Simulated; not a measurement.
# CH+ (singlet): correlated methods under varied settings at distance C1–H2 = 2.065 Å

What do other methods and options give for CH+ (singlet) at this geometry, and how long do they take?

Computed with an electronic-structure code, Gaussian basis. Level: the settings change from run to run.

18 further runs of the same task are left out: 12 that didn't finish, 6 set aside as unsound or not needed.

## (1) The geometry

The geometry derives from a PBE0/def2-TZVP stationary point (not a proven minimum). One bond is set to the value named and the two fragments are kept rigid.

2 atoms, charge 1, spin multiplicity 1.

Atoms are counted from 1 here; the program's logs count them from 0.

No contacts short enough for the rule that draws bonds.

## (2) CASSCF(4,3)/6-31G*

File in.yaml:

```yaml
crystal:
  periodic: [false, false, false]
  atoms:
    - {symbol: C, position_ang: [0.000000, 0.000000, 0.000000]}
    - {symbol: H, position_ang: [0.000000, 0.000000, 2.065000]}
basis:
  gaussian: {orbitals: "6-31G*"}
total_charge: 1
correlation: {active_space: {window: {electrons: 4, orbitals: 3}}}
```

Started as:

```sh
> dft run in.yaml --threads 1 --pin off --events-out ev --progress --plain --max-ram 2393MiB
```

What it wrote:

```text
Functional definition: HF
  name "HF"
  cite "Fock, Z. Phys. 61, 126 (1930) doi:10.1007/BF01340294"
  parent pbe
  exchange = exact_x
  correlation = 0
174 factors; integrals over basis functions are off by at most 3.0e-4 eV
mean field evaluation 1: about -1027.1919 eV, gradient 4.5e0 eV
mean field evaluation 2: about -1027.1909 eV, gradient 4.5e0 eV
mean field evaluation 4: about -1027.3271 eV, gradient 5.1e-1 eV
mean field evaluation 8: about -1027.3286 eV, gradient 2.6e-4 eV
mean field -1027.32858326 eV, -37.7536290865 hartree, gradient 2.5e-6 eV, S^2 0.000000; 1 other end points of the search recorded, 0 dependent functions left out
reference -1027.32858326 eV, -37.7536290865 hartree; 3, 3 occupied and 14, 14 virtual orbitals, 174 factors
state -1029.09671419 eV, -37.8186066996 hartree
Total energy: -1029.09671419 eV, -37.8186066996 hartree
```

Wall time 0.06 s (1 thread of AMD EPYC 9R45, shared host).

From the report: 9 determinants; active occupations 2.00, 1.74, 0.26.

## (3) HF/6-31G*

in.yaml, as its differences from that of step 2:

```diff
@@ -8,2 +8,4 @@
 total_charge: 1
-correlation: {active_space: {window: {electrons: 4, orbitals: 3}}}
+magnetization: {spin_polarized: true, initial_magnetization: 0}
+hamiltonian: {xc: hf}
+output: {forces: true, orbitals: {seedname: orbitals}}
```

The command is unchanged.

What it wrote, shortened:

```text
Functional definition: HF
  name "HF"
  cite "Fock, Z. Phys. 61, 126 (1930) doi:10.1007/BF01340294"
  parent pbe
[...]
174 factors; integrals over basis functions are off by at most 3.0e-4 eV
[...]
mean field -1028.55635243 eV, -37.7987487713 hartree, gradient 3.5e-9 eV, S^2 1.052288; 6 other end points of the search recorded, 0 dependent functions left out
[...]
reference -1028.55635243 eV, -37.7987487713 hartree; 3, 3 occupied and 14, 14 virtual orbitals, 174 factors
Total energy: -1028.55635243 eV, -37.7987487713 hartree
Atom 0 at     0.000000     0.000000     0.000000 Å, force     0.000000     0.000000     0.726177 eV/Å
Atom 1 at     0.000000     0.000000     2.065000 Å, force    -0.000000     0.000000    -0.726177 eV/Å
Dipole moment:    -0.000000     0.000000     0.131211 e Å
```

It took 0.12 s on 1 thread of AMD EPYC 9R45, shared host.

From the report: ⟨S²⟩ of the determinant 1.052 (pure singlet: 0.00). The determinant is far from a pure spin state, so its energy mixes those of several spin states (harmless only where they are near-degenerate, as at dissociation).

## (4) FCI/6-31G*

File in.yaml:

```yaml
crystal:
  periodic: [false, false, false]
  atoms:
    - {symbol: C, position_ang: [0.000000, 0.000000, 0.000000]}
    - {symbol: H, position_ang: [0.000000, 0.000000, 2.065000]}
basis:
  gaussian: {orbitals: "6-31G*", point_charges: [{charge: -1.00, position_ang: [3.891, -0.072, 0.271]}]}
total_charge: 1
correlation: {method: fci, electrons: all}
```

Launched as before.

What it wrote:

```text
Functional definition: HF
  name "HF"
  cite "Fock, Z. Phys. 61, 126 (1930) doi:10.1007/BF01340294"
  parent pbe
  exchange = exact_x
  correlation = 0
273 factors; integrals over basis functions are off by at most 1.4e-7 eV
mean field evaluation 1: about -1030.7774 eV, gradient 5.2e0 eV
mean field evaluation 2: about -1030.7764 eV, gradient 5.2e0 eV
mean field evaluation 4: about -1030.9604 eV, gradient 6.2e-1 eV
mean field evaluation 8: about -1030.9624 eV, gradient 3.2e-4 eV
mean field -1030.96241587 eV, -37.8871699720 hartree, gradient 2.9e-6 eV, S^2 0.000000; 1 other end points of the search recorded, 0 dependent functions left out; unrestricted orbitals would lower it
mean field evaluation 16: about -1032.0804 eV, gradient 2.5e0 eV
mean field evaluation 32: about -1032.2514 eV, gradient 1.0e-1 eV
unrestricted determinant -1032.25152726 eV, -37.9345439416 hartree, S^2 1.0519
reference -1030.96241587 eV, -37.8871699720 hartree; 3, 3 occupied and 14, 14 virtual orbitals, 273 factors
state -1034.93895756 eV, -38.0333051834 hartree
Total energy: -1034.93895756 eV, -38.0333051834 hartree
```

Wall time 0.48 s (1 thread of AMD EPYC 9R45, shared host).

From the report: 462,400 determinants.

## (5) HF/def2-SVPD

File in.yaml:

```yaml
crystal:
  periodic: [false, false, false]
  atoms:
    - {symbol: C, position_ang: [0.000000, 0.000000, 0.000000]}
    - {symbol: H, position_ang: [0.000000, 0.000000, 2.065000]}
basis:
  gaussian: {orbitals: def2-SVPD}
total_charge: 1
magnetization: {spin_polarized: true, initial_magnetization: 0}
hamiltonian: {xc: hf}
output: {orbitals: {seedname: orbitals}}
```

Launched as before.

What it wrote:

```text
Functional definition: HF
  name "HF"
  cite "Fock, Z. Phys. 61, 126 (1930) doi:10.1007/BF01340294"
  parent pbe
  exchange = exact_x
  correlation = 0
283 factors; their error is unknown
mean field evaluation 1: about -1026.1938 eV, gradient 3.3e0 eV
mean field evaluation 2: about -1026.3363 eV, gradient 1.3e0 eV
mean field evaluation 4: about -1026.3536 eV, gradient 5.8e-2 eV
mean field evaluation 8: about -1026.3547 eV, gradient 7.6e-6 eV
mean field evaluation 16: about -1026.4974 eV, gradient 1.1e0 eV
mean field evaluation 32: about -1027.5602 eV, gradient 2.0e-5 eV
mean field evaluation 64: about -1027.4079 eV, gradient 7.0e-1 eV
mean field evaluation 96: about -1027.5273 eV, gradient 2.9e-1 eV
mean field evaluation 128: about -1027.5454 eV, gradient 8.2e-1 eV
mean field -1027.56015005 eV, -37.7621390090 hartree, gradient 9.0e-6 eV, S^2 1.067693; 8 other end points of the search recorded, 0 dependent functions left out
reference -1027.56015005 eV, -37.7621390090 hartree; 3, 3 occupied and 25, 25 virtual orbitals, 283 factors
Total energy: -1027.56015005 eV, -37.7621390090 hartree
```

It took 0.12 s on 1 thread of AMD EPYC 9R45, shared host.

From the report: ⟨S²⟩ of the determinant 1.068 (pure singlet: 0.00). The determinant is far from a pure spin state, so its energy mixes those of several spin states (harmless only where they are near-degenerate, as at dissociation).

## (6) MP2 on RHF/def2-mTZVP

File in.yaml:

```yaml
crystal:
  periodic: [false, false, false]
  atoms:
    - {symbol: C, position_ang: [0.000000, 0.000000, 0.000000]}
    - {symbol: H, position_ang: [0.000000, 0.000000, 2.065000]}
basis:
  gaussian: {orbitals: def2-mTZVP}
total_charge: 1
magnetization: {spin_polarized: false}
hamiltonian: {pseudopotentials: {relativity: scalar}}
correlation: {method: mp2, electrons: valence}
output: {forces: true}
```

The command is unchanged.

What it wrote, shortened:

```text
Functional definition: HF
  name "HF"
  cite "Fock, Z. Phys. 61, 126 (1930) doi:10.1007/BF01340294"
  parent pbe
[...]
210 factors; integrals over basis functions are off by at most 2.5e-4 eV
[...]
mean field -1027.91790269 eV, -37.7752861759 hartree, gradient 2.2e-6 eV, S^2 0.000000; 0 other end points of the search recorded, 0 dependent functions left out; unrestricted orbitals would lower it
[...]
unrestricted determinant -1029.19796850 eV, -37.8223277268 hartree, S^2 1.0529
1 core orbitals not correlated: weight in the atoms' cores, before any rotation towards them, 1.000 or more for the frozen orbitals, at most 0.000 for the correlated occupied ones
reference -1027.91790269 eV, -37.7752861759 hartree; 2, 2 occupied and 19, 19 virtual orbitals, 210 factors
second order -2.46598967 eV of doubles, -0.00000000 eV of singles
[...]
Total energy: -1030.38389236 eV, -37.8659096248 hartree
Relativity: scalar
Atom 0 at     0.000000     0.000000     0.000000 Å, force     0.000000    -0.000000     3.048170 eV/Å
Atom 1 at     0.000000     0.000000     2.065000 Å, force    -0.000000     0.000000    -3.048170 eV/Å
Dipole moment:    -0.000000    -0.000000     0.387813 e Å
```

Run time: 0.09 s. Hardware: 1 thread of AMD EPYC 9R45, shared host.

## (7) BCCD(T) on RHF/cc-pVQZ

File in.yaml:

```yaml
crystal:
  periodic: [false, false, false]
  atoms:
    - {symbol: C, position_ang: [0.000000, 0.000000, 0.000000]}
    - {symbol: H, position_ang: [0.000000, 0.000000, 2.065000]}
basis:
  gaussian: {orbitals: cc-pVQZ}
total_charge: 1
magnetization: {spin_polarized: false}
correlation: {method: bccd_t, electrons: outside_noble_gas}
scf: {omitted_lower_state_checks: [cluster_reference]}
output: {forces: true}
```

Launched as before.

What it wrote, shortened:

```text
Functional definition: HF
  name "HF"
  cite "Fock, Z. Phys. 61, 126 (1930) doi:10.1007/BF01340294"
  parent pbe
[...]
487 factors; integrals over basis functions are off by at most 1.4e-3 eV
[...]
mean field -1027.74128604 eV, -37.7687956338 hartree, gradient 1.3e-6 eV, S^2 0.000000; 1 other end points of the search recorded, 0 dependent functions left out; unrestricted orbitals would lower it
1 core orbitals not correlated: weight in the atoms' cores, before any rotation towards them, 1.000 or more for the frozen orbitals, at most 0.000 for the correlated occupied ones
reference -1027.74128604 eV, -37.7687956338 hartree; 2, 2 occupied and 82, 82 virtual orbitals, 487 factors
second order -2.95378035 eV of doubles, -0.00000000 eV of singles
cycle   1  -3.50866548 eV  change   -5.5e-1 eV  update   9.4e-2
[...]
cycle  13  -4.08818142 eV  change   -3.4e-6 eV  update   7.4e-7
perturbative correction -0.13139028 eV, -0.0048285037 hartree
[...]
Total energy: -1031.96085774 eV, -37.9238620336 hartree
Atom 0 at     0.000000     0.000000     0.000000 Å, force     0.000000    -0.000000     2.488778 eV/Å
Atom 1 at     0.000000     0.000000     2.065000 Å, force    -0.000000     0.000000    -2.488778 eV/Å
Dipole moment:    -0.000000    -0.000000     0.198812 e Å
Checks for a lower state left out: cluster_reference
```

Wall time 2.2 s (1 thread of AMD EPYC 9R45, shared host); peak memory 0.39 GiB.

From the report: correlation -4.2196 eV; largest double amplitude 0.29.

## (8) The runs in one table

Where basis and cores are those of an earlier FCI/cc-pVQZ run (-1031.9897 eV), and the state is the same kind, the miss against it is given.

| level | correlated | functions | energy (eV) | from FCI (meV) | time |
| --- | --- | --- | --- | --- | --- |
| CASSCF(4,3)/6-31G* |  | 17 | -1029.0967 |  | 0.06 s |
| HF/6-31G* |  | 17 | -1028.5564 |  | 0.12 s |
| FCI/6-31G* (beside a point charge) | all | 17 | -1034.9390 |  | 0.48 s |
| HF/def2-SVPD |  | 28 | -1027.5602 |  | 0.12 s |
| MP2 on RHF/def2-mTZVP (relativity set) | valence | 22 | -1030.3839 |  | 0.09 s |
| BCCD(T) on RHF/cc-pVQZ | outside noble gas | 85 | -1031.9609 | 28.8 | 2.2 s |

## (9) Summary of results

```
quantity                          value
    runs                              6
quickest     CASSCF(4,3)/6-31G*, 0.06 s
 slowest  BCCD(T) on RHF/cc-pVQZ, 2.2 s
```

Total energies in different bases, with other cores or another treatment of relativity can't be set against each other. BCCD(T) on RHF/cc-pVQZ took 37 times as long as CASSCF(4,3)/6-31G*; the jobs differ in more than the method.
